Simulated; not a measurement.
# CH4Si (triplet): correlated methods under varied settings at distance C1–H5 along a hydrogen transfer = 1.611 Å

Aim: run CH4Si (triplet) at one geometry under a spread of methods and options, and see what each costs and gives.

Computed with an electronic-structure code, Gaussian basis. Level: the settings change from run to run.

2 further runs of the same task are left out: 2 that didn't finish.

## (1) What is computed

The geometry derives from fragments relaxed apart (PBE0/def2-TZVP) and kept rigid, so it is no stationary point. A hydrogen atom is moved between rigid fragments.

6 atoms, charge 0, spin multiplicity 3.

Atoms are counted from 1 here; the program's logs count them from 0.

Bond lengths: C1–H2 1.090 Å, C1–H3 1.090 Å, C1–H4 1.090 Å, H5–Si6 1.648 Å. Angles: H2–C1–H3 109.5°, H2–C1–H4 109.5°, H3–C1–H4 109.5°.

## (2) HF/cc-pVDZ

The input, in.yaml:

```yaml
crystal:
  periodic: [false, false, false]
  atoms:
    - {symbol: C, position_ang: [-2.086119, 0.000000, 0.000000]}
    - {symbol: H, position_ang: [-2.449325, 1.027301, 0.000000]}
    - {symbol: H, position_ang: [-2.449325, -0.513650, 0.889668]}
    - {symbol: H, position_ang: [-2.449325, -0.513650, -0.889669]}
    - {symbol: H, position_ang: [-0.475119, 0.000000, 0.000000]}
    - {symbol: Si, position_ang: [1.172881, 0.000000, 0.000000]}
basis:
  gaussian: {orbitals: cc-pVDZ}
magnetization: {spin_polarized: false, initial_magnetization: 2}
hamiltonian: {xc: hf}
output: {orbitals: {seedname: orbitals}}
```

Command:

```bash
$ dft run in.yaml --threads 1 --pin off --events-out ev --progress --plain --max-ram 2393MiB
```

Log:

```text
Functional definition: HF
  name "HF"
  cite "Fock, Z. Phys. 61, 126 (1930) doi:10.1007/BF01340294"
  parent pbe
  exchange = exact_x
  correlation = 0
493 factors; integrals over basis functions are off by at most 1.5e-3 eV
mean field evaluation 1: about -8949.0548 eV, gradient 2.1e1 eV
mean field evaluation 2: about -8949.0871 eV, gradient 2.1e1 eV
mean field evaluation 4: about -8951.1749 eV, gradient 2.0e0 eV
mean field evaluation 8: about -8951.2718 eV, gradient 5.9e-1 eV
mean field evaluation 16: about -8951.2920 eV, gradient 8.6e-6 eV
mean field evaluation 32: about -8951.2920 eV, gradient 2.4e-5 eV
mean field evaluation 64: about -8951.2886 eV, gradient 6.4e-1 eV
mean field evaluation 96: about -8951.2920 eV, gradient 6.1e-2 eV
mean field evaluation 128: about -8951.2920 eV, gradient 9.0e-6 eV
mean field -8951.29204655 eV, -328.9539153070 hartree, gradient 8.7e-6 eV, S^2 2.000000; 3 other end points of the search recorded, 0 dependent functions left out
reference -8951.29204655 eV, -328.9539153070 hartree; 13, 11 occupied and 39, 41 virtual orbitals, 493 factors
Total energy: -8951.29204655 eV, -328.9539153070 hartree
```

It took 0.78 s on 1 thread of Arm Neoverse V2, shared host.

## (3) CCSD on UHF/6-31G

Edit in.yaml of step 2 so:

```diff
@@ -10,5 +10,6 @@
 basis:
-  gaussian: {orbitals: cc-pVDZ}
-magnetization: {spin_polarized: false, initial_magnetization: 2}
-hamiltonian: {xc: hf}
-output: {orbitals: {seedname: orbitals}}
+  gaussian: {orbitals: 6-31G}
+magnetization: {spin_polarized: true, initial_magnetization: 2}
+correlation: {method: ccsd, electrons: all}
+scf: {lower_state_search: off}
+output: {forces: true}
```

The command is unchanged.

Log (excerpt; [...] marks lines left out):

```text
Functional definition: HF
  name "HF"
  cite "Fock, Z. Phys. 61, 126 (1930) doi:10.1007/BF01340294"
  parent pbe
[...]
395 factors; integrals over basis functions are off by at most 2.4e-4 eV
[...]
mean field -8950.34252292 eV, -328.9190209572 hartree, gradient 1.3e-6 eV, S^2 2.053593; 0 other end points of the search recorded, 0 dependent functions left out
reference -8950.34252292 eV, -328.9190209572 hartree; 13, 11 occupied and 17, 19 virtual orbitals, 395 factors
second order -3.26630985 eV of doubles, -0.00000000 eV of singles
cycle   1  -3.81342096 eV  change   -5.5e-1 eV  update   7.2e-2
[...]
cycle  18  -4.18369961 eV  change  -3.0e-10 eV  update   2.1e-9
[...]
Total energy: -8954.52622253 eV, -329.0727690821 hartree
Atom 0 at    -2.086119     0.000000     0.000000 Å, force    -0.141676    -0.029588    -0.000000 eV/Å
Atom 1 at    -2.449325     1.027301     0.000000 Å, force     0.354936     0.556620     0.000000 eV/Å
Atom 2 at    -2.449325    -0.513650     0.889668 Å, force     0.358660    -0.264074     0.480941 eV/Å
Atom 3 at    -2.449325    -0.513650    -0.889669 Å, force     0.358660    -0.264074    -0.480941 eV/Å
Atom 4 at    -0.475119     0.000000     0.000000 Å, force    -2.329321    -0.001746     0.000000 eV/Å
Atom 5 at     1.172881     0.000000     0.000000 Å, force     1.398741     0.002863     0.000000 eV/Å
Dipole moment:    -0.107573    -0.000433    -0.000000 e Å
Checks for a lower state left out: starts, cluster_reference, orbital_swaps, neighbouring_geometries, increment
```

It took 6 s on 1 thread of Arm Neoverse V2, shared host.

From the report: ⟨S²⟩ of the determinant 2.054 (pure triplet: 2.00); correlation -4.1837 eV; T1 0.014; largest double amplitude 0.07.

## (4) BCCD on UHF/STO-3G

Edit in.yaml of step 3 so:

```diff
@@ -10,6 +10,5 @@
 basis:
-  gaussian: {orbitals: 6-31G}
+  gaussian: {orbitals: STO-3G}
 magnetization: {spin_polarized: true, initial_magnetization: 2}
-correlation: {method: ccsd, electrons: all}
-scf: {lower_state_search: off}
+correlation: {method: bccd, electrons: outside_noble_gas, diis_vectors: 1}
 output: {forces: true}
```

Same command.

Log (excerpt; [...] marks lines left out):

```text
Functional definition: HF
  name "HF"
  cite "Fock, Z. Phys. 61, 126 (1930) doi:10.1007/BF01340294"
  parent pbe
[...]
209 factors; integrals over basis functions are off by at most 3.4e-5 eV
[...]
mean field -8846.92454498 eV, -325.1184803673 hartree, gradient 2.9e-6 eV, S^2 2.059299; 8 other end points of the search recorded, 0 dependent functions left out
determinant -8846.92454498 eV, -325.1184803673 hartree, with singles and doubles -8849.70462990 eV, -325.2206466036 hartree
determinant -8845.95327113 eV, -325.0827867115 hartree, with singles and doubles -8848.92108874 eV, -325.1918519969 hartree
6 core orbitals not correlated: weight in the atoms' cores, before any rotation towards them, 1.000 or more for the frozen orbitals, at most 0.000 for the correlated occupied ones
reference -8846.92454498 eV, -325.1184803673 hartree; 7, 5 occupied and 5, 7 virtual orbitals, 209 factors
second order -1.81910317 eV of doubles, -0.00000000 eV of singles
cycle   1  -2.78062750 eV  change   -5.4e-4 eV  update   4.9e-3
[...]
cycle   5  -2.77885838 eV  change    1.3e-9 eV  update   1.1e-9
[...]
Total energy: -8849.70340336 eV, -325.2206015292 hartree
Atom 0 at    -2.086119     0.000000     0.000000 Å, force     1.303110    -0.004492     0.000000 eV/Å
Atom 1 at    -2.449325     1.027301     0.000000 Å, force     0.018856     0.901275     0.000000 eV/Å
Atom 2 at    -2.449325    -0.513650     0.889668 Å, force     0.018585    -0.448626     0.781957 eV/Å
Atom 3 at    -2.449325    -0.513650    -0.889669 Å, force     0.018585    -0.448626    -0.781957 eV/Å
Atom 4 at    -0.475119     0.000000     0.000000 Å, force    -1.413082    -0.000130    -0.000000 eV/Å
Atom 5 at     1.172881     0.000000     0.000000 Å, force     0.053946     0.000598     0.000000 eV/Å
Dipole moment:     0.239410    -0.000214     0.000000 e Å
```

It took 0.87 s on 1 thread of Arm Neoverse V2, shared host.

From the report: ⟨S²⟩ of the determinant 2.059 (pure triplet: 2.00); correlation -2.7789 eV; largest double amplitude 0.11.

## (5) CCSD on UHF/def2-SVP

Edit in.yaml of step 4 so:

```diff
@@ -10,5 +10,4 @@
 basis:
-  gaussian: {orbitals: STO-3G}
+  gaussian: {orbitals: def2-SVP}
 magnetization: {spin_polarized: true, initial_magnetization: 2}
-correlation: {method: bccd, electrons: outside_noble_gas, diis_vectors: 1}
-output: {forces: true}
+correlation: {method: ccsd, electrons: valence}
```

The command is unchanged.

Log (excerpt; [...] marks lines left out):

```text
Functional definition: HF
  name "HF"
  cite "Fock, Z. Phys. 61, 126 (1930) doi:10.1007/BF01340294"
  parent pbe
[...]
525 factors; integrals over basis functions are off by at most 1.6e-3 eV
[...]
mean field -8948.19812926 eV, -328.8402159437 hartree, gradient 1.3e-6 eV, S^2 2.100639; 15 other end points of the search recorded, 0 dependent functions left out
determinant -8948.19812926 eV, -328.8402159437 hartree, with singles and doubles -8955.04287739 eV, -329.0917557979 hartree
determinant -8948.19625565 eV, -328.8401470898 hartree, with singles and doubles -8955.04976301 eV, -329.0920088400 hartree
determinant -8948.10623086 eV, -328.8368387397 hartree, with singles and doubles -8955.01506432 eV, -329.0907336866 hartree
determinant -8947.88561632 eV, -328.8287313050 hartree, with singles and doubles -8955.01219074 eV, -329.0906280843 hartree
determinant -8945.08444102 eV, -328.7257900114 hartree, with singles and doubles -8951.85036486 eV, -328.9744331265 hartree
determinant -8948.19812926 eV, -328.8402159437 hartree, with singles and doubles -8955.04885877 eV, -329.0919756098 hartree
determinant -8948.19625565 eV, -328.8401470898 hartree, with singles and doubles -8955.05059116 eV, -329.0920392737 hartree
determinant -8948.10623086 eV, -328.8368387397 hartree, with singles and doubles -8955.02736354 eV, -329.0911856745 hartree
determinant -8947.88561632 eV, -328.8287313050 hartree, with singles and doubles -8955.00583495 eV, -329.0903945136 hartree
6 core orbitals not correlated: weight in the atoms' cores, before any rotation towards them, 1.000 or more for the frozen orbitals, at most 0.000 for the correlated occupied ones
reference -8948.19625565 eV, -328.8401470898 hartree; 7, 5 occupied and 39, 41 virtual orbitals, 525 factors
second order -5.63093771 eV of doubles, -0.00000000 eV of singles
cycle   1  -6.85433392 eV  change    1.6e-6 eV  update   5.5e-6
Total energy: -8955.05058957 eV, -329.0920392153 hartree
```

Wall time 25 s (1 thread of Arm Neoverse V2, shared host).

From the report: ⟨S²⟩ of the determinant 2.053 (pure triplet: 2.00); correlation -6.8543 eV; T1 0.022; largest double amplitude 0.08.

## (6) The runs in one table

Where basis and cores are those of an earlier RCCSDT(Q)/cc-pVDZ run (-8958.9021 eV), and the state is the same kind, the miss against it is given.

```
               level         correlated  functions  energy (eV)  from RCCSDT(Q) (meV)    time
          HF/cc-pVDZ                            52   -8951.2920                7610.1  0.78 s
   CCSD on UHF/6-31G                all         30   -8954.5262                           6 s
  BCCD on UHF/STO-3G  outside noble gas         18   -8849.7034                        0.87 s
CCSD on UHF/def2-SVP            valence         52   -8955.0506                          25 s
```

## (7) What came out

| quantity | value |
| --- | --- |
| runs | 4 |
| quickest | HF/cc-pVDZ, 0.78 s |
| slowest | CCSD on UHF/def2-SVP, 25 s |

**Reading.** Total energies in different bases, with other cores or another treatment of relativity can't be set against each other. CCSD on UHF/def2-SVP took 31 times as long as HF/cc-pVDZ; the jobs differ in more than the method. Hartree-Fock, CASSCF and CASCI lack dynamic correlation by design.
